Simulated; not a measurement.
# SiClO (quartet): SPW92, PBE, r2SCAN, PBE0, B3LYP over vertical spin and charge gaps and displaced geometries, cc-pVDZ, part 2 of 3

Gaussian basis; cc-pVDZ, all electrons in the functionals. Earlier steps stand in the parts before.

## (17) r2SCAN, displaced geometry v2

The input, in.yaml:

```yaml
crystal:
  periodic: [false, false, false]
  atoms:
    - {symbol: Cl, position_ang: [0.064328, -0.097846, 1.128424]}
    - {symbol: O, position_ang: [-0.100546, 1.289080, -0.652748]}
    - {symbol: Si, position_ang: [-0.023925, -0.610833, -1.052587]}
basis:
  gaussian: {orbitals: cc-pVDZ}
magnetization: {spin_polarized: true, initial_magnetization: 3}
hamiltonian: {xc: {name: r2SCAN}}
```

Started as:

```
> dft run in.yaml --threads 1 --pin off --events-out ev --progress --plain --max-ram 2393MiB
```

Standard output (excerpt; [...] marks lines left out):

```text
Functional definition: r2SCAN
  name "r2SCAN"
  cite "Furness, Kaplan, Ning, Perdew & Sun, J. Phys. Chem. Lett. 11, 8208 (2020) doi:10.1021/acs.jpclett.0c02405"
  cite "Furness, Kaplan, Ning, Perdew & Sun, J. Phys. Chem. Lett. 11, 9248 (2020) doi:10.1021/acs.jpclett.0c03077"
  parent r2scan
[...]
510 factors; integrals over basis functions are off by at most 9.6e-4 eV
[...]
mean field -22440.45713712 eV, -824.6715891010 hartree, gradient 5.5e-6 eV, S^2 3.771794; 8 other end points of the search recorded, 0 dependent functions left out
reference -22440.45714468 eV, -824.6715893787 hartree; 21, 18 occupied and 29, 32 virtual orbitals, 510 factors
Total energy: -22440.45714468 eV, -824.6715893787 hartree
```

Wall time 39 s (1 thread of Arm Neoverse N1, shared host).

From the report: ⟨S²⟩ of the determinant 3.772 (pure quartet: 3.75).

From charge 0, quartet: -14.0 meV.

## (18) PBE0, charge 0, quartet

The input, in.yaml:

```yaml
crystal:
  periodic: [false, false, false]
  atoms:
    - {symbol: Cl, position_ang: [0.000000, -0.104654, 1.131961]}
    - {symbol: O, position_ang: [0.000000, 1.273898, -0.660805]}
    - {symbol: Si, position_ang: [0.000000, -0.593591, -1.052463]}
basis:
  gaussian: {orbitals: cc-pVDZ}
magnetization: {spin_polarized: true, initial_magnetization: 3}
hamiltonian: {xc: {name: PBE0}}
output: {forces: true, orbitals: {seedname: orbitals}}
```

Launched as before.

Standard output:

```text
Functional definition: PBE0
  name "PBE0"
  cite "Adamo & Barone, J. Chem. Phys. 110, 6158 (1999) doi:10.1063/1.478522"
  cite "Perdew, Burke & Ernzerhof, Phys. Rev. Lett. 77, 3865 (1996) doi:10.1103/PhysRevLett.77.3865"
  parent pbe
  parameter a = 0.25
  parameter kappa = 0.804
  parameter beta = 0.06672455060314922
  exchange = (1 - a)*pbe_x(kappa = kappa, mu = beta*pi^2/3) + a*exact_x
  correlation = pbe_c(beta = beta)
510 factors; integrals over basis functions are off by at most 9.7e-4 eV
mean field evaluation 1: about -22426.8893 eV, gradient 3.5e1 eV
mean field evaluation 2: about -22348.8159 eV, gradient 1.1e2 eV
mean field evaluation 4: about -22432.5614 eV, gradient 7.2e0 eV
mean field evaluation 8: about -22432.9383 eV, gradient 3.8e-1 eV
mean field evaluation 16: about -22433.0308 eV, gradient 5.6e-3 eV
mean field evaluation 32: about -22433.3116 eV, gradient 4.6e-2 eV
mean field -22433.31215972 eV, -824.4090160246 hartree, gradient 7.9e-6 eV, S^2 3.766349; 4 other end points of the search recorded, 0 dependent functions left out
the calculation of the forces begins
reference -22433.31217863 eV, -824.4090167194 hartree; 21, 18 occupied and 29, 32 virtual orbitals, 510 factors
Total energy: -22433.31217863 eV, -824.4090167194 hartree
Atom 0 at     0.000000    -0.104654     1.131961 Å, force     0.000000    -0.027215     0.488872 eV/Å
Atom 1 at     0.000000     1.273898    -0.660805 Å, force     0.000000     0.745030    -0.003578 eV/Å
Atom 2 at     0.000000    -0.593591    -1.052463 Å, force    -0.000000    -0.717814    -0.485295 eV/Å
Dipole moment:    -0.000000     0.020191    -0.063018 e Å
```

It took 11 s on 1 thread of Arm Neoverse N1, shared host.

From the report: ⟨S²⟩ of the determinant 3.766 (pure quartet: 3.75).

## (19) PBE0, charge 0, doublet

Edit in.yaml of step 18 so:

```diff
@@ -8,4 +8,4 @@
   gaussian: {orbitals: cc-pVDZ}
-magnetization: {spin_polarized: true, initial_magnetization: 3}
+magnetization: {spin_polarized: true, initial_magnetization: 1}
 hamiltonian: {xc: {name: PBE0}}
-output: {forces: true, orbitals: {seedname: orbitals}}
+output: {orbitals: {seedname: orbitals}}
```

The command is unchanged.

Standard output (excerpt; [...] marks lines left out):

```text
Functional definition: PBE0
  name "PBE0"
  cite "Adamo & Barone, J. Chem. Phys. 110, 6158 (1999) doi:10.1063/1.478522"
  cite "Perdew, Burke & Ernzerhof, Phys. Rev. Lett. 77, 3865 (1996) doi:10.1103/PhysRevLett.77.3865"
  parent pbe
[...]
509 factors; integrals over basis functions are off by at most 9.7e-4 eV
[...]
mean field -22435.95047133 eV, -824.5059721880 hartree, gradient 4.3e-5 eV, S^2 0.766894; 1 other end points of the search recorded, 0 dependent functions left out
reference -22435.95048872 eV, -824.5059728269 hartree; 20, 19 occupied and 30, 31 virtual orbitals, 509 factors
Total energy: -22435.95048872 eV, -824.5059728269 hartree
```

It took 3.8 s on 1 thread of Arm Neoverse N1, shared host.

From the report: ⟨S²⟩ of the determinant 0.767 (pure doublet: 0.75).

From charge 0, quartet: -2638.3 meV.

## (20) PBE0, charge 0, sextet

Edit in.yaml of step 19 so:

```diff
@@ -8,3 +8,3 @@
   gaussian: {orbitals: cc-pVDZ}
-magnetization: {spin_polarized: true, initial_magnetization: 1}
+magnetization: {spin_polarized: true, initial_magnetization: 5}
 hamiltonian: {xc: {name: PBE0}}
```

The command is unchanged.

Standard output (excerpt; [...] marks lines left out):

```text
Functional definition: PBE0
  name "PBE0"
  cite "Adamo & Barone, J. Chem. Phys. 110, 6158 (1999) doi:10.1063/1.478522"
  cite "Perdew, Burke & Ernzerhof, Phys. Rev. Lett. 77, 3865 (1996) doi:10.1103/PhysRevLett.77.3865"
  parent pbe
[...]
510 factors; integrals over basis functions are off by at most 9.7e-4 eV
[...]
mean field -22429.28416747 eV, -824.2609900398 hartree, gradient 4.0e-5 eV, S^2 8.759848; 1 other end points of the search recorded, 0 dependent functions left out
reference -22429.28418786 eV, -824.2609907890 hartree; 22, 17 occupied and 28, 33 virtual orbitals, 510 factors
Total energy: -22429.28418786 eV, -824.2609907890 hartree
```

Run time: 4.1 s. Hardware: 1 thread of Arm Neoverse N1, shared host.

From the report: ⟨S²⟩ of the determinant 8.760 (pure sextet: 8.75).

From charge 0, quartet: +4028.0 meV.

The fields below are evaluated on a grid from the run's orbitals.

Frontier orbitals at PBE0/cc-pVDZ (alpha spin), with the share of their density that lies nearest to each atom:

| orbital | energy (eV) | lies on |
| --- | --- | --- |
| HOMO | -4.26 | Si3 79 %; Cl1 12 %; O2 10 % |
| LUMO | -0.25 | Si3 71 %; O2 15 %; Cl1 14 % |

ELF in a plane through or near 3 of the atoms.

Ten even steps from ' ' (0.00) to '@' (0.89):
```
                                                        
                      ..::--====--..                    
                      ::==**##**++--..                  
                    ::==##@@@@%%**::                    
        ....::::....::++%%@@@@%%++::                    
      ::==++**##**--..  ::++%%##--..........            
    ..--**%%%%@@##::::****..++**--::--====--::..        
    ..++##@@@@@@%%::##%%%%==::++**%%%%@@%%##++--..      
    ::++##%%@@@@%%--::**==..==##%%%%##%%@@@@##==::      
    ..--++============--::--==##**++++--++@@%%++::..    
      ::::......::++##%%##----****--@@**==@@%%++::      
              ::++@@@@**%%##::==%%##++**@@@@##==::      
              --##@@==++++@@++::**@@@@@@@@%%**--..      
            ..--##@@@@%%@@@@++....++######++--..        
              ::**%%@@@@@@@@++..  ::======--..          
              ..::==**####++::        ....              
                ..::------::                            
                                                        
                                                        
                                                        
```
The map spans 7.9 Å across and 7.1 Å up, centred on the molecule. Atoms in the plane (x, y in Å): Cl1 (1.4, 0.0), O2 (-0.7, -0.9), Si3 (-0.6, 1.0).

On the surface of density 0.002 e/bohr³ the electrostatic potential runs from -0.24 to 1.59 V.

The spin density lies nearest to Si3 49 %; O2 36 %; Cl1 15 %.

## (21) PBE0, charge 1, triplet

Edit in.yaml of step 20 so:

```diff
@@ -8,3 +8,4 @@
   gaussian: {orbitals: cc-pVDZ}
-magnetization: {spin_polarized: true, initial_magnetization: 5}
+total_charge: 1
+magnetization: {spin_polarized: true, initial_magnetization: 2}
 hamiltonian: {xc: {name: PBE0}}
```

Same command.

Standard output (excerpt; [...] marks lines left out):

```text
Functional definition: PBE0
  name "PBE0"
  cite "Adamo & Barone, J. Chem. Phys. 110, 6158 (1999) doi:10.1063/1.478522"
  cite "Perdew, Burke & Ernzerhof, Phys. Rev. Lett. 77, 3865 (1996) doi:10.1103/PhysRevLett.77.3865"
  parent pbe
[...]
509 factors; integrals over basis functions are off by at most 9.7e-4 eV
[...]
mean field -22425.87460293 eV, -824.1356908541 hartree, gradient 1.5e-5 eV, S^2 2.022029; 3 other end points of the search recorded, 0 dependent functions left out
reference -22425.87462179 eV, -824.1356915470 hartree; 20, 18 occupied and 30, 32 virtual orbitals, 509 factors
Total energy: -22425.87462179 eV, -824.1356915470 hartree
```

It took 11 s on 1 thread of Arm Neoverse N1, shared host.

From the report: ⟨S²⟩ of the determinant 2.022 (pure triplet: 2.00).

From charge 0, quartet: +7437.6 meV.

## (22) PBE0, charge 1, quintet

Edit in.yaml of step 21 so:

```diff
@@ -9,4 +9,4 @@
 total_charge: 1
-magnetization: {spin_polarized: true, initial_magnetization: 2}
+magnetization: {spin_polarized: true, initial_magnetization: 4}
 hamiltonian: {xc: {name: PBE0}}
-output: {orbitals: {seedname: orbitals}}
+output: {forces: true, orbitals: {seedname: orbitals}}
```

Same command.

Standard output:

```text
Functional definition: PBE0
  name "PBE0"
  cite "Adamo & Barone, J. Chem. Phys. 110, 6158 (1999) doi:10.1063/1.478522"
  cite "Perdew, Burke & Ernzerhof, Phys. Rev. Lett. 77, 3865 (1996) doi:10.1103/PhysRevLett.77.3865"
  parent pbe
  parameter a = 0.25
  parameter kappa = 0.804
  parameter beta = 0.06672455060314922
  exchange = (1 - a)*pbe_x(kappa = kappa, mu = beta*pi^2/3) + a*exact_x
  correlation = pbe_c(beta = beta)
509 factors; integrals over basis functions are off by at most 9.7e-4 eV
mean field evaluation 1: about -22401.0818 eV, gradient 6.5e1 eV
mean field evaluation 2: about -22230.4111 eV, gradient 1.4e2 eV
mean field evaluation 4: about -22421.1126 eV, gradient 1.6e1 eV
mean field evaluation 8: about -22422.6049 eV, gradient 8.1e-1 eV
mean field evaluation 16: about -22422.7208 eV, gradient 4.2e-3 eV
mean field evaluation 32: about -22422.5323 eV, gradient 1.7e0 eV
mean field -22422.72082803 eV, -824.0197917640 hartree, gradient 5.2e-5 eV, S^2 6.013386; 3 other end points of the search recorded, 0 dependent functions left out
the calculation of the forces begins
reference -22422.72084910 eV, -824.0197925385 hartree; 21, 17 occupied and 29, 33 virtual orbitals, 509 factors
Total energy: -22422.72084910 eV, -824.0197925385 hartree
Atom 0 at     0.000000    -0.104654     1.131961 Å, force     0.000000    -0.921337    -0.835860 eV/Å
Atom 1 at     0.000000     1.273898    -0.660805 Å, force    -0.000000     0.000438    -0.858766 eV/Å
Atom 2 at     0.000000    -0.593591    -1.052463 Å, force     0.000000     0.920898     1.694626 eV/Å
Dipole moment:    -0.000000    -0.401633    -0.609735 e Å
```

Run time: 5.5 s. Hardware: 1 thread of Arm Neoverse N1, shared host.

From the report: ⟨S²⟩ of the determinant 6.013 (pure quintet: 6.00).

From charge 0, quartet: +10591.3 meV.

Orbitals, density, ELF and potential are computed afterwards from the orbital file.

Frontier orbitals at PBE0/cc-pVDZ (alpha spin), with the share of their density that lies nearest to each atom:

| orbital | energy (eV) | lies on |
| --- | --- | --- |
| HOMO-1 | -16.25 | Cl1 71 %; O2 26 % |
| HOMO | -12.51 | Si3 87 %; Cl1 7 % |
| LUMO | -8.76 | Si3 80 %; Cl1 11 %; O2 9 % |

ELF in a plane through or near 3 of the atoms.

Values, 10 rows by 14 columns:
```
0.00 0.00 0.00 0.00 0.00 0.00 0.00 0.00 0.00 0.00 0.00 0.00 0.00 0.00
0.00 0.00 0.00 0.01 0.04 0.10 0.07 0.03 0.00 0.00 0.00 0.00 0.00 0.00
0.00 0.00 0.00 0.09 0.43 0.59 0.45 0.22 0.09 0.05 0.04 0.01 0.00 0.00
0.00 0.00 0.01 0.19 0.48 0.26 0.57 0.27 0.50 0.50 0.47 0.23 0.04 0.00
0.00 0.00 0.01 0.10 0.33 0.22 0.42 0.43 0.82 0.66 0.83 0.66 0.17 0.01
0.00 0.00 0.00 0.07 0.46 0.81 0.63 0.27 0.54 0.81 0.40 0.73 0.20 0.01
0.00 0.00 0.00 0.17 0.71 0.42 0.54 0.49 0.59 0.84 0.80 0.45 0.08 0.00
0.00 0.00 0.00 0.09 0.56 0.86 0.86 0.43 0.05 0.31 0.25 0.08 0.01 0.00
0.00 0.00 0.00 0.00 0.08 0.23 0.23 0.05 0.00 0.01 0.01 0.00 0.00 0.00
0.00 0.00 0.00 0.00 0.00 0.00 0.00 0.00 0.00 0.00 0.00 0.00 0.00 0.00
```
The map spans 7.9 Å across and 7.1 Å up, centred on the molecule. Atoms in the plane (x, y in Å): Cl1 (1.4, 0.0), O2 (-0.7, -0.9), Si3 (-0.6, 1.0).

On the surface of density 0.002 e/bohr³ the electrostatic potential runs from 4.42 V near O2 to 8.51 V near Si3.

The spin density lies nearest to O2 42 %; Si3 39 %; Cl1 19 %.

## (23) PBE0, displaced geometry v1

The input, in.yaml:

```yaml
crystal:
  periodic: [false, false, false]
  atoms:
    - {symbol: Cl, position_ang: [-0.016475, -0.116650, 1.153190]}
    - {symbol: O, position_ang: [-0.017308, 1.245760, -0.650729]}
    - {symbol: Si, position_ang: [0.030656, -0.562419, -1.085000]}
basis:
  gaussian: {orbitals: cc-pVDZ}
magnetization: {spin_polarized: true, initial_magnetization: 3}
hamiltonian: {xc: {name: PBE0}}
output: {forces: true, orbitals: {seedname: orbitals}}
```

Launched as before.

Standard output:

```text
Functional definition: PBE0
  name "PBE0"
  cite "Adamo & Barone, J. Chem. Phys. 110, 6158 (1999) doi:10.1063/1.478522"
  cite "Perdew, Burke & Ernzerhof, Phys. Rev. Lett. 77, 3865 (1996) doi:10.1103/PhysRevLett.77.3865"
  parent pbe
  parameter a = 0.25
  parameter kappa = 0.804
  parameter beta = 0.06672455060314922
  exchange = (1 - a)*pbe_x(kappa = kappa, mu = beta*pi^2/3) + a*exact_x
  correlation = pbe_c(beta = beta)
509 factors; integrals over basis functions are off by at most 9.6e-4 eV
mean field evaluation 1: about -22426.9645 eV, gradient 3.5e1 eV
mean field evaluation 2: about -22342.2035 eV, gradient 1.1e2 eV
mean field evaluation 4: about -22432.6374 eV, gradient 6.6e0 eV
mean field evaluation 8: about -22432.9675 eV, gradient 9.0e-2 eV
mean field evaluation 16: about -22433.0571 eV, gradient 5.8e-3 eV
mean field evaluation 32: about -22433.2426 eV, gradient 2.4e0 eV
mean field -22433.28006572 eV, -824.4078365920 hartree, gradient 6.5e-6 eV, S^2 3.766341; 4 other end points of the search recorded, 0 dependent functions left out
the calculation of the forces begins
reference -22433.28008448 eV, -824.4078372814 hartree; 21, 18 occupied and 29, 32 virtual orbitals, 509 factors
Total energy: -22433.28008448 eV, -824.4078372814 hartree
Atom 0 at    -0.016475    -0.116650     1.153190 Å, force    -0.001277    -0.088248     0.197198 eV/Å
Atom 1 at    -0.017308     1.245760    -0.650729 Å, force    -0.027899     1.150356     0.118431 eV/Å
Atom 2 at     0.030656    -0.562419    -1.085000 Å, force     0.029177    -1.062108    -0.315629 eV/Å
Dipole moment:     0.000837     0.016189    -0.072551 e Å
```

It took 12 s on 1 thread of Arm Neoverse N1, shared host.

From the report: ⟨S²⟩ of the determinant 3.766 (pure quartet: 3.75).

From charge 0, quartet: +32.1 meV.

## (24) PBE0, displaced geometry v2

The input, in.yaml:

```yaml
crystal:
  periodic: [false, false, false]
  atoms:
    - {symbol: Cl, position_ang: [0.064328, -0.097846, 1.128424]}
    - {symbol: O, position_ang: [-0.100546, 1.289080, -0.652748]}
    - {symbol: Si, position_ang: [-0.023925, -0.610833, -1.052587]}
basis:
  gaussian: {orbitals: cc-pVDZ}
magnetization: {spin_polarized: true, initial_magnetization: 3}
hamiltonian: {xc: {name: PBE0}}
output: {orbitals: {seedname: orbitals}}
```

The command is unchanged.

Standard output (excerpt; [...] marks lines left out):

```text
Functional definition: PBE0
  name "PBE0"
  cite "Adamo & Barone, J. Chem. Phys. 110, 6158 (1999) doi:10.1063/1.478522"
  cite "Perdew, Burke & Ernzerhof, Phys. Rev. Lett. 77, 3865 (1996) doi:10.1103/PhysRevLett.77.3865"
  parent pbe
[...]
510 factors; integrals over basis functions are off by at most 9.6e-4 eV
[...]
mean field -22433.33126073 eV, -824.4097179737 hartree, gradient 1.6e-5 eV, S^2 3.766598; 4 other end points of the search recorded, 0 dependent functions left out
reference -22433.33127964 eV, -824.4097186685 hartree; 21, 18 occupied and 29, 32 virtual orbitals, 510 factors
Total energy: -22433.33127964 eV, -824.4097186685 hartree
```

It took 10 s on 1 thread of Arm Neoverse N1, shared host.

From the report: ⟨S²⟩ of the determinant 3.767 (pure quartet: 3.75).

From charge 0, quartet: -19.1 meV.

## (25) B3LYP, charge 0, quartet

The input, in.yaml:

```yaml
crystal:
  periodic: [false, false, false]
  atoms:
    - {symbol: Cl, position_ang: [0.000000, -0.104654, 1.131961]}
    - {symbol: O, position_ang: [0.000000, 1.273898, -0.660805]}
    - {symbol: Si, position_ang: [0.000000, -0.593591, -1.052463]}
basis:
  gaussian: {orbitals: cc-pVDZ}
magnetization: {spin_polarized: true, initial_magnetization: 3}
hamiltonian: {xc: {name: B3LYP}}
```

The command is unchanged.

Standard output (excerpt; [...] marks lines left out):

```text
Functional definition: B3LYP
  name "B3LYP"
  cite "Stephens, Devlin, Chabalowski & Frisch, J. Phys. Chem. 98, 11623 (1994) doi:10.1021/j100096a001"
  cite "Becke, Phys. Rev. A 38, 3098 (1988) doi:10.1103/PhysRevA.38.3098"
  cite "Lee, Yang & Parr, Phys. Rev. B 37, 785 (1988) doi:10.1103/PhysRevB.37.785"
  cite "Vosko, Wilk & Nusair, Can. J. Phys. 58, 1200 (1980) doi:10.1139/p80-159"
[...]
510 factors; integrals over basis functions are off by at most 9.7e-4 eV
[...]
mean field -22443.74153483 eV, -824.7922884905 hartree, gradient 2.8e-6 eV, S^2 3.763196; 4 other end points of the search recorded, 0 dependent functions left out
reference -22443.74171306 eV, -824.7922950405 hartree; 21, 18 occupied and 29, 32 virtual orbitals, 510 factors
Total energy: -22443.74171306 eV, -824.7922950405 hartree
```

Wall time 11 s (1 thread of Arm Neoverse N1, shared host).

From the report: ⟨S²⟩ of the determinant 3.763 (pure quartet: 3.75).

## (26) B3LYP, charge 0, doublet

Edit in.yaml of step 25 so:

```diff
@@ -8,3 +8,3 @@
   gaussian: {orbitals: cc-pVDZ}
-magnetization: {spin_polarized: true, initial_magnetization: 3}
+magnetization: {spin_polarized: true, initial_magnetization: 1}
 hamiltonian: {xc: {name: B3LYP}}
```

Same command.

Standard output (excerpt; [...] marks lines left out):

```text
Functional definition: B3LYP
  name "B3LYP"
  cite "Stephens, Devlin, Chabalowski & Frisch, J. Phys. Chem. 98, 11623 (1994) doi:10.1021/j100096a001"
  cite "Becke, Phys. Rev. A 38, 3098 (1988) doi:10.1103/PhysRevA.38.3098"
  cite "Lee, Yang & Parr, Phys. Rev. B 37, 785 (1988) doi:10.1103/PhysRevB.37.785"
  cite "Vosko, Wilk & Nusair, Can. J. Phys. 58, 1200 (1980) doi:10.1139/p80-159"
[...]
509 factors; integrals over basis functions are off by at most 9.7e-4 eV
[...]
mean field -22446.47316967 eV, -824.8926742194 hartree, gradient 7.5e-5 eV, S^2 0.765561; 1 other end points of the search recorded, 0 dependent functions left out
reference -22446.47334456 eV, -824.8926806463 hartree; 20, 19 occupied and 30, 31 virtual orbitals, 509 factors
Total energy: -22446.47334456 eV, -824.8926806463 hartree
```

Wall time 3.6 s (1 thread of Arm Neoverse N1, shared host).

From the report: ⟨S²⟩ of the determinant 0.766 (pure doublet: 0.75).

From charge 0, quartet: -2731.6 meV.

## (27) B3LYP, charge 0, sextet

Edit in.yaml of step 26 so:

```diff
@@ -8,3 +8,3 @@
   gaussian: {orbitals: cc-pVDZ}
-magnetization: {spin_polarized: true, initial_magnetization: 1}
+magnetization: {spin_polarized: true, initial_magnetization: 5}
 hamiltonian: {xc: {name: B3LYP}}
```

Launched as before.

Standard output (excerpt; [...] marks lines left out):

```text
Functional definition: B3LYP
  name "B3LYP"
  cite "Stephens, Devlin, Chabalowski & Frisch, J. Phys. Chem. 98, 11623 (1994) doi:10.1021/j100096a001"
  cite "Becke, Phys. Rev. A 38, 3098 (1988) doi:10.1103/PhysRevA.38.3098"
  cite "Lee, Yang & Parr, Phys. Rev. B 37, 785 (1988) doi:10.1103/PhysRevB.37.785"
  cite "Vosko, Wilk & Nusair, Can. J. Phys. 58, 1200 (1980) doi:10.1139/p80-159"
[...]
510 factors; integrals over basis functions are off by at most 9.7e-4 eV
[...]
mean field -22439.42947838 eV, -824.6338233391 hartree, gradient 2.4e-5 eV, S^2 8.759356; 1 other end points of the search recorded, 0 dependent functions left out
reference -22439.42965803 eV, -824.6338299410 hartree; 22, 17 occupied and 28, 33 virtual orbitals, 510 factors
Total energy: -22439.42965803 eV, -824.6338299410 hartree
```

Wall time 3.9 s (1 thread of Arm Neoverse N1, shared host).

From the report: ⟨S²⟩ of the determinant 8.759 (pure sextet: 8.75).

From charge 0, quartet: +4312.1 meV.

## (28) B3LYP, charge 1, triplet

Edit in.yaml of step 27 so:

```diff
@@ -8,3 +8,4 @@
   gaussian: {orbitals: cc-pVDZ}
-magnetization: {spin_polarized: true, initial_magnetization: 5}
+total_charge: 1
+magnetization: {spin_polarized: true, initial_magnetization: 2}
 hamiltonian: {xc: {name: B3LYP}}
```

The command is unchanged.

Standard output (excerpt; [...] marks lines left out):

```text
Functional definition: B3LYP
  name "B3LYP"
  cite "Stephens, Devlin, Chabalowski & Frisch, J. Phys. Chem. 98, 11623 (1994) doi:10.1021/j100096a001"
  cite "Becke, Phys. Rev. A 38, 3098 (1988) doi:10.1103/PhysRevA.38.3098"
  cite "Lee, Yang & Parr, Phys. Rev. B 37, 785 (1988) doi:10.1103/PhysRevB.37.785"
  cite "Vosko, Wilk & Nusair, Can. J. Phys. 58, 1200 (1980) doi:10.1139/p80-159"
[...]
509 factors; integrals over basis functions are off by at most 9.7e-4 eV
[...]
mean field -22436.43264573 eV, -824.5236917704 hartree, gradient 1.4e-5 eV, S^2 2.020808; 3 other end points of the search recorded, 0 dependent functions left out
reference -22436.43283037 eV, -824.5236985558 hartree; 20, 18 occupied and 30, 32 virtual orbitals, 509 factors
Total energy: -22436.43283037 eV, -824.5236985558 hartree
```

Run time: 8.5 s. Hardware: 1 thread of Arm Neoverse N1, shared host.

From the report: ⟨S²⟩ of the determinant 2.021 (pure triplet: 2.00).

From charge 0, quartet: +7308.9 meV.

(Continued in part 3 of 3.)
